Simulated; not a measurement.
# Al₂H (quartet): wave-function methods side by side at distance Al1–H3 = 3.477 Å, 6-31G, part 2 of 2

Gaussian basis; 6-31G, core rule «outside noble gas», up to 10 orbitals frozen. The steps go on from the part before.

### Step 11. CCSDTQ on UHF

Input file in.yaml:

```yaml
crystal:
  periodic: [false, false, false]
  atoms:
    - {symbol: Al, position_ang: [0.000000, 0.000000, -0.372195]}
    - {symbol: Al, position_ang: [0.000000, 0.000000, -2.732611]}
    - {symbol: H, position_ang: [0.000000, 0.000000, 3.104805]}
basis:
  gaussian: {orbitals: 6-31G}
magnetization: {spin_polarized: true, initial_magnetization: 3}
correlation: {method: ccsdtq, electrons: outside_noble_gas}
```

On the command line:

```sh
$ dft run in.yaml --threads 1 --pin off --events-out ev --progress --plain --max-ram 2393MiB
```

Log (excerpt; [...] marks lines left out):

```text
Functional definition: HF
  name "HF"
  cite "Fock, Z. Phys. 61, 126 (1930) doi:10.1007/BF01340294"
  parent pbe
[...]
536 factors; integrals over basis functions are off by at most 8.1e-8 eV
[...]
mean field -13176.08294645 eV, -484.2121172124 hartree, gradient 1.2e-6 eV, S^2 4.264243; 37 other end points of the search recorded, 0 dependent functions left out
determinant -13176.08294645 eV, -484.2121172124 hartree, with singles and doubles -13178.11145763 eV, -484.2866636233 hartree
determinant -13176.02244363 eV, -484.2098937745 hartree, with singles and doubles -13178.09559930 eV, -484.2860808402 hartree
determinant -13175.85254381 eV, -484.2036500714 hartree, with singles and doubles -13177.76192695 eV, -484.2738186075 hartree
determinant -13175.84933899 eV, -484.2035322963 hartree, with singles and doubles -13177.77389691 eV, -484.2742584954 hartree
[...]
determinant -13175.85254381 eV, -484.2036500714 hartree, with singles and doubles -13177.77033363 eV, -484.2741275473 hartree
determinant -13175.84933899 eV, -484.2035322963 hartree, with singles and doubles -13177.77372169 eV, -484.2742520561 hartree
determinant -13175.87872228 eV, -484.2046121123 hartree, with singles and doubles -13178.16383870 eV, -484.2885885920 hartree
determinant -13173.64707605 eV, -484.1226006260 hartree, with singles and doubles -13177.10875746 eV, -484.2498150717 hartree
10 core orbitals not correlated: weight in the atoms' cores, before any rotation towards them, 1.000 or more for the frozen orbitals, at most 0.000 for the correlated occupied ones
reference -13176.08294645 eV, -484.2121172124 hartree; 5, 2 occupied and 13, 16 virtual orbitals, 536 factors
second order -1.19954521 eV of doubles, -0.00000000 eV of singles
cycle   1  -1.54122034 eV  change   -3.4e-1 eV  update   9.6e-2
[...]
cycle  28  -2.22275601 eV  change    3.1e-7 eV  update   8.4e-7
Total energy: -13178.30570246 eV, -484.2938019891 hartree
```

Run time: 91 s. Hardware: 1 thread of Intel Xeon at 2.50GHz, shared host.

From the report: ⟨S²⟩ of the determinant 4.264 (pure quartet: 3.75); correlation -2.2228 eV; T1 0.121; largest double amplitude 0.22. The determinant is far from a pure spin state, so its energy mixes those of several spin states (harmless only where they are near-degenerate, as at dissociation).

### Step 12. CASSCF and MRCISD+Q, 5 electrons in 5 orbitals

in.yaml: that of step 11 with these lines changed.

```diff
@@ -8,3 +8,3 @@
   gaussian: {orbitals: 6-31G}
-magnetization: {spin_polarized: true, initial_magnetization: 3}
-correlation: {method: ccsdtq, electrons: outside_noble_gas}
+magnetization: {spin_polarized: false, initial_magnetization: 3}
+correlation: {method: fic_mrcisd_q, electrons: outside_noble_gas, active_space: {window: {electrons: 5, orbitals: 5}}}
```

Launched as before.

Log (excerpt; [...] marks lines left out):

```text
Functional definition: HF
  name "HF"
  cite "Fock, Z. Phys. 61, 126 (1930) doi:10.1007/BF01340294"
  parent pbe
[...]
308 factors; integrals over basis functions are off by at most 2.0e-4 eV
[...]
mean field -13175.82978060 eV, -484.2028135390 hartree, gradient 2.9e-6 eV, S^2 3.750000; 10 other end points of the search recorded, 0 dependent functions left out
reference -13175.82978060 eV, -484.2028135390 hartree; 15, 12 occupied and 13, 16 virtual orbitals, 308 factors
state -13176.38891860 eV, -484.2233614813 hartree
contracted CI cycle   1: correlation 0.00000000 eV, 0.0000000000 hartree, residual 5.94e0 eV
contracted CI cycle   2: correlation -1.65347773 eV, -0.0607641856 hartree, residual 1.41e0 eV
contracted CI cycle   3: correlation -1.74662001 eV, -0.0641871014 hartree, residual 4.13e-1 eV
contracted CI cycle   4: correlation -1.75472250 eV, -0.0644848625 hartree, residual 1.41e-1 eV
contracted CI cycle   5: correlation -1.75556751 eV, -0.0645159160 hartree, residual 5.18e-2 eV
contracted CI cycle   6: correlation -1.75568436 eV, -0.0645202103 hartree, residual 2.24e-2 eV
contracted CI cycle   7: correlation -1.75570926 eV, -0.0645211251 hartree, residual 1.09e-2 eV
contracted CI cycle   8: correlation -1.75571380 eV, -0.0645212919 hartree, residual 4.92e-3 eV
contracted CI cycle   9: correlation -1.75571455 eV, -0.0645213196 hartree, residual 1.85e-3 eV
contracted CI cycle  10: correlation -1.75571465 eV, -0.0645213233 hartree, residual 5.87e-4 eV
contracted CI cycle  11: correlation -1.75571466 eV, -0.0645213238 hartree, residual 1.90e-4 eV
state -13176.38891860 eV, -484.2233614813 hartree; corrected -13178.33280593 eV, -484.2947980232 hartree
Total energy: -13178.33280593 eV, -484.2947980232 hartree
```

It took 6.5 s on 1 thread of Intel Xeon at 2.50GHz, shared host.

From the report: 11 determinants; active occupations 1.86, 1.00, 1.00, 1.00, 0.14.

### Step 13. CASSCF and NEVPT2, 5 electrons in 5 orbitals

in.yaml: that of step 12 with these lines changed.

```diff
@@ -9,2 +9,2 @@
 magnetization: {spin_polarized: false, initial_magnetization: 3}
-correlation: {method: fic_mrcisd_q, electrons: outside_noble_gas, active_space: {window: {electrons: 5, orbitals: 5}}}
+correlation: {method: sc_nevpt2, electrons: outside_noble_gas, active_space: {window: {electrons: 5, orbitals: 5}}}
```

Same command.

Log (excerpt; [...] marks lines left out):

```text
Functional definition: HF
  name "HF"
  cite "Fock, Z. Phys. 61, 126 (1930) doi:10.1007/BF01340294"
  parent pbe
[...]
308 factors; integrals over basis functions are off by at most 2.0e-4 eV
[...]
mean field -13175.82978060 eV, -484.2028135390 hartree, gradient 2.9e-6 eV, S^2 3.750000; 10 other end points of the search recorded, 0 dependent functions left out
reference -13175.82978060 eV, -484.2028135390 hartree; 15, 12 occupied and 13, 16 virtual orbitals, 308 factors
state -13176.38891860 eV, -484.2233614813 hartree
state -13176.38891860 eV, -484.2233614813 hartree; corrected -13177.68262412 eV, -484.2709042823 hartree
Total energy: -13177.68262412 eV, -484.2709042823 hartree
```

It took 5.5 s on 1 thread of Intel Xeon at 2.50GHz, shared host.

From the report: 11 determinants; active occupations 1.86, 1.00, 1.00, 1.00, 0.14.

### Step 14. CASSCF and MRCISD+Q, 7 electrons in 9 orbitals

in.yaml: that of step 13 with these lines changed.

```diff
@@ -9,2 +9,2 @@
 magnetization: {spin_polarized: false, initial_magnetization: 3}
-correlation: {method: sc_nevpt2, electrons: outside_noble_gas, active_space: {window: {electrons: 5, orbitals: 5}}}
+correlation: {method: fic_mrcisd_q, electrons: outside_noble_gas, active_space: {window: {electrons: 7, orbitals: 9}, shells: [{species: Al, l: s, shell: 3}, {species: Al, l: p, shell: 3}, {species: H, l: s, shell: 1}]}}
```

Launched as before.

Log (excerpt; [...] marks lines left out):

```text
Functional definition: HF
  name "HF"
  cite "Fock, Z. Phys. 61, 126 (1930) doi:10.1007/BF01340294"
  parent pbe
[...]
536 factors; integrals over basis functions are off by at most 8.1e-8 eV
[...]
mean field -13175.82988599 eV, -484.2028174120 hartree, gradient 2.6e-6 eV, S^2 3.750000; 10 other end points of the search recorded, 0 dependent functions left out
reference -13175.82988599 eV, -484.2028174120 hartree; 15, 12 occupied and 13, 16 virtual orbitals, 536 factors
state -13177.81719675 eV, -484.2758497352 hartree
contracted CI cycle   1: correlation 0.00000000 eV, 0.0000000000 hartree, residual 3.29e0 eV
contracted CI cycle   2: correlation -0.45515914 eV, -0.0167267899 hartree, residual 7.67e-1 eV
contracted CI cycle   3: correlation -0.47680837 eV, -0.0175223844 hartree, residual 1.82e-1 eV
contracted CI cycle   4: correlation -0.47796181 eV, -0.0175647726 hartree, residual 4.52e-2 eV
contracted CI cycle   5: correlation -0.47802684 eV, -0.0175671623 hartree, residual 1.02e-2 eV
contracted CI cycle   6: correlation -0.47803024 eV, -0.0175672875 hartree, residual 2.43e-3 eV
contracted CI cycle   7: correlation -0.47803043 eV, -0.0175672941 hartree, residual 7.03e-4 eV
state -13177.81719675 eV, -484.2758497352 hartree; corrected -13178.30659816 eV, -484.2938349054 hartree
Total energy: -13178.30659816 eV, -484.2938349054 hartree
Checks for a lower state left out: starts, orbital_swaps
```

Wall time 16 s (1 thread of Intel Xeon at 2.50GHz, shared host); peak memory 0.33 GiB.

From the report: 1,184 determinants; active occupations 1.96, 1.82, 1.00, 0.97, 0.97, 0.14, 0.06, 0.06, 0.02.

### Step 15. CASSCF and MRCISD+Q(relaxed), 7 electrons in 9 orbitals

Input file in.yaml:

```yaml
crystal:
  periodic: [false, false, false]
  atoms:
    - {symbol: Al, position_ang: [0.000000, 0.000000, -0.372195]}
    - {symbol: Al, position_ang: [0.000000, 0.000000, -2.732611]}
    - {symbol: H, position_ang: [0.000000, 0.000000, 3.104805]}
basis:
  gaussian: {orbitals: 6-31G}
magnetization: {spin_polarized: false, initial_magnetization: 3}
correlation: {method: fic_mrcisd_q_relaxed, electrons: outside_noble_gas, active_space: {window: {electrons: 7, orbitals: 9}, shells: [{species: Al, l: s, shell: 3}, {species: Al, l: p, shell: 3}, {species: H, l: s, shell: 1}]}}
```

Same command.

Log (excerpt; [...] marks lines left out):

```text
Functional definition: HF
  name "HF"
  cite "Fock, Z. Phys. 61, 126 (1930) doi:10.1007/BF01340294"
  parent pbe
[...]
536 factors; integrals over basis functions are off by at most 8.1e-8 eV
[...]
mean field -13175.82988599 eV, -484.2028174120 hartree, gradient 2.6e-6 eV, S^2 3.750000; 10 other end points of the search recorded, 0 dependent functions left out
reference -13175.82988599 eV, -484.2028174120 hartree; 15, 12 occupied and 13, 16 virtual orbitals, 536 factors
state -13177.81719675 eV, -484.2758497352 hartree
contracted CI cycle   1: correlation -0.00000000 eV, -0.0000000000 hartree, residual 3.29e0 eV
contracted CI cycle   2: correlation -0.45515914 eV, -0.0167267899 hartree, residual 8.17e-1 eV
contracted CI cycle   3: correlation -0.47874597 eV, -0.0175935898 hartree, residual 3.11e-1 eV
contracted CI cycle   4: correlation -0.48150413 eV, -0.0176949503 hartree, residual 1.48e-1 eV
contracted CI cycle   5: correlation -0.48217914 eV, -0.0177197567 hartree, residual 6.13e-2 eV
contracted CI cycle   6: correlation -0.48233691 eV, -0.0177255546 hartree, residual 2.85e-2 eV
contracted CI cycle   7: correlation -0.48237880 eV, -0.0177270941 hartree, residual 1.88e-2 eV
contracted CI cycle   8: correlation -0.48239996 eV, -0.0177278716 hartree, residual 1.45e-2 eV
contracted CI cycle   9: correlation -0.48240957 eV, -0.0177282248 hartree, residual 9.37e-3 eV
contracted CI cycle  10: correlation -0.48241284 eV, -0.0177283448 hartree, residual 4.90e-3 eV
contracted CI cycle  11: correlation -0.48241372 eV, -0.0177283770 hartree, residual 2.96e-3 eV
contracted CI cycle  12: correlation -0.48241407 eV, -0.0177283900 hartree, residual 1.46e-3 eV
contracted CI cycle  13: correlation -0.48241415 eV, -0.0177283929 hartree, residual 6.74e-4 eV
state -13177.81719675 eV, -484.2758497352 hartree; corrected -13178.31130989 eV, -484.2940080581 hartree
Total energy: -13178.31130989 eV, -484.2940080581 hartree
Checks for a lower state left out: starts, orbital_swaps
```

Run time: 21 s. Hardware: 1 thread of Intel Xeon at 2.50GHz, shared host; peak memory 0.33 GiB.

From the report: 1,184 determinants; active occupations 1.96, 1.82, 1.00, 0.97, 0.97, 0.14, 0.06, 0.06, 0.02.

### Step 16. CASSCF and NEVPT2, 7 electrons in 9 orbitals

Input file in.yaml:

```yaml
crystal:
  periodic: [false, false, false]
  atoms:
    - {symbol: Al, position_ang: [0.000000, 0.000000, -0.372195]}
    - {symbol: Al, position_ang: [0.000000, 0.000000, -2.732611]}
    - {symbol: H, position_ang: [0.000000, 0.000000, 3.104805]}
basis:
  gaussian: {orbitals: 6-31G}
magnetization: {spin_polarized: false, initial_magnetization: 3}
correlation: {method: sc_nevpt2, electrons: outside_noble_gas, active_space: {window: {electrons: 7, orbitals: 9}, shells: [{species: Al, l: s, shell: 3}, {species: Al, l: p, shell: 3}, {species: H, l: s, shell: 1}]}}
```

Same command.

Log (excerpt; [...] marks lines left out):

```text
Functional definition: HF
  name "HF"
  cite "Fock, Z. Phys. 61, 126 (1930) doi:10.1007/BF01340294"
  parent pbe
[...]
536 factors; integrals over basis functions are off by at most 8.1e-8 eV
[...]
mean field -13175.82988599 eV, -484.2028174120 hartree, gradient 2.6e-6 eV, S^2 3.750000; 10 other end points of the search recorded, 0 dependent functions left out
reference -13175.82988599 eV, -484.2028174120 hartree; 15, 12 occupied and 13, 16 virtual orbitals, 536 factors
state -13177.81719675 eV, -484.2758497352 hartree
state -13177.81719675 eV, -484.2758497352 hartree; corrected -13178.15179090 eV, -484.2881458433 hartree
Total energy: -13178.15179090 eV, -484.2881458433 hartree
Checks for a lower state left out: starts, orbital_swaps
```

Wall time 11 s (1 thread of Intel Xeon at 2.50GHz, shared host).

From the report: 1,184 determinants; active occupations 1.96, 1.82, 1.00, 0.97, 0.97, 0.14, 0.06, 0.06, 0.02.

### Step 17. Full CI

Input file in.yaml:

```yaml
crystal:
  periodic: [false, false, false]
  atoms:
    - {symbol: Al, position_ang: [0.000000, 0.000000, -0.372195]}
    - {symbol: Al, position_ang: [0.000000, 0.000000, -2.732611]}
    - {symbol: H, position_ang: [0.000000, 0.000000, 3.104805]}
basis:
  gaussian: {orbitals: 6-31G}
magnetization: {spin_polarized: false, initial_magnetization: 3}
correlation: {method: fci, electrons: outside_noble_gas}
```

Same command.

Log (excerpt; [...] marks lines left out):

```text
Functional definition: HF
  name "HF"
  cite "Fock, Z. Phys. 61, 126 (1930) doi:10.1007/BF01340294"
  parent pbe
[...]
536 factors; integrals over basis functions are off by at most 8.1e-8 eV
[...]
mean field -13175.82988599 eV, -484.2028174120 hartree, gradient 2.6e-6 eV, S^2 3.750000; 10 other end points of the search recorded, 0 dependent functions left out
determinant -13175.82988599 eV, -484.2028174120 hartree, with singles and doubles -13178.16391864 eV, -484.2885915297 hartree
determinant -13175.75690279 eV, -484.2001353286 hartree, with singles and doubles -13177.76839093 eV, -484.2740561546 hartree
determinant -13175.82988599 eV, -484.2028174120 hartree, with singles and doubles -13178.16485396 eV, -484.2886259020 hartree
determinant -13175.75690279 eV, -484.2001353286 hartree, with singles and doubles -13177.76876738 eV, -484.2740699889 hartree
unrestricted determinant -13176.08294645 eV, -484.2121172123 hartree, S^2 4.2642
10 core orbitals not correlated: weight in the atoms' cores, before any rotation towards them, 1.000 or more for the frozen orbitals, at most 0.000 for the correlated occupied ones
reference -13175.82988599 eV, -484.2028174120 hartree; 5, 2 occupied and 13, 16 virtual orbitals, 536 factors
state -13178.30712970 eV, -484.2938544389 hartree
Total energy: -13178.30712970 eV, -484.2938544389 hartree
```

Wall time 25 s (1 thread of Intel Xeon at 2.50GHz, shared host).

From the report: 331,072 determinants, symmetry A2.

### Step 18. Natural occupations

Natural occupations of the FCI state about the gap (report; correlated orbitals 1 to 10): 1.947, 1.805, 1.001, 0.967, 0.967, 0.145, 0.059, 0.059, 0.020, 0.008. The count of effectively unpaired electrons, Σ n²(2 − n)², is 3.23; a single determinant of this spin has 3.

### Step 19. All levels against the top one

The yardstick is full CI for this spin, exact in this basis with these frozen cores. Rows without a time come out of other runs: HF, MP2 and CCSD of CCSD(T), CCSDT of CCSDT(Q), CASSCF and MRCISD of the multireference runs.

Differences are taken before rounding.

```
                   method  energy from the lowest RHF (meV)  from FCI (meV)   time
                      RHF                               0.0         +2477.3       
                      UHF                            -253.1         +2224.3       
                     RMP2                           -1702.9          +774.5       
                     UMP2                           -1452.6         +1024.7       
                     CISD                           -2243.7          +233.7    4 s
                    RCCSD                           -2335.0          +142.4       
                    UCCSD                           -2301.9          +175.4       
                 RCCSD(T)                           -2433.1           +44.3   16 s
                 UCCSD(T)                           -2408.6           +68.7   31 s
                  BCCD(T)                           -2427.0           +50.3   17 s
                   RCCSDT                           -2460.2           +17.1       
                   UCCSDT                           -2459.0           +18.4       
                   CISDTQ                           -2473.3            +4.1   23 s
                RCCSDT(Q)                           -2471.7            +5.7   26 s
                UCCSDT(Q)                           -2472.3            +5.1   40 s
                  RCCSDTQ                           -2476.5            +0.9   73 s
                  UCCSDTQ                           -2475.9            +1.4   91 s
              CASSCF pair                            -559.1         +1918.2       
              NEVPT2 pair                           -1852.8          +624.5  5.5 s
              MRCISD pair                           -2314.9          +162.5       
            MRCISD+Q pair                           -2503.0           -25.7  6.5 s
           CASSCF valence                           -1987.4          +489.9       
           NEVPT2 valence                           -2322.0          +155.3   11 s
           MRCISD valence                           -2465.4           +11.9       
         MRCISD+Q valence                           -2476.8            +0.5   16 s
MRCISD+Q(relaxed) valence                           -2481.5            -4.2   21 s
                      FCI                           -2477.3               0   25 s
```

Among the levels timed on like hardware and quicker than the yardstick, those that no quicker one beats, quickest first: CISD (4 s, +233.7 meV); MRCISD+Q pair (6.5 s, -25.7 meV); MRCISD+Q valence (16 s, +0.5 meV).

### Step 20. Outcome

The summary covers parts 1 to 2.

| quantity | value |
| --- | --- |
| FCI below the RHF energy | -2.4773 eV |
| RMP2 from FCI | +774.5 meV |
| UMP2 from FCI | +1024.7 meV |
| RCCSD from FCI | +142.4 meV |
| RCCSD(T) from FCI | +44.3 meV |
| UCCSD(T) from FCI | +68.7 meV |
| RCCSDT(Q) from FCI | +5.7 meV |
| UCCSDT(Q) from FCI | +5.1 meV |
| NEVPT2 pair from FCI | +624.5 meV |
| MRCISD+Q pair from FCI | -25.7 meV |
| NEVPT2 valence from FCI | +155.3 meV |
| levels within 1 kcal/mol (43 meV) | RCCSDT, UCCSDT, CISDTQ, RCCSDT(Q), UCCSDT(Q), RCCSDTQ, UCCSDTQ, MRCISD+Q pair, MRCISD valence, MRCISD+Q valence, MRCISD+Q(relaxed) valence |
| T1 diagnostic | 0.030 |
| effectively unpaired electrons | 3.23 |

RCCSD(T) lands +44.3 meV from the yardstick (1.8 % of the correlation energy). CCSD(T) misses by +44.3 meV on the restricted determinant and by +68.7 meV on the unrestricted one; the two need not hold the same state or core. MRCISD+Q pair, MRCISD+Q(relaxed) valence fall below full CI: the +Q correction isn't variational, and the cores differ from full CI's. The occupations show some static correlation. Of the multireference levels listed MRCISD+Q valence comes nearest in total energy (+0.5 meV), which doesn't show that its space is the better one. These misses are within one basis, not against nature; the frozen cores of restricted and unrestricted runs differ, which can shift their rows.

MRCISD+Q valence reaches 0.5 meV from the reference in 16 s, where FCI took 25 s; the quickest level in the cost chart, CISD, takes 4 s and misses by 233.7 meV.
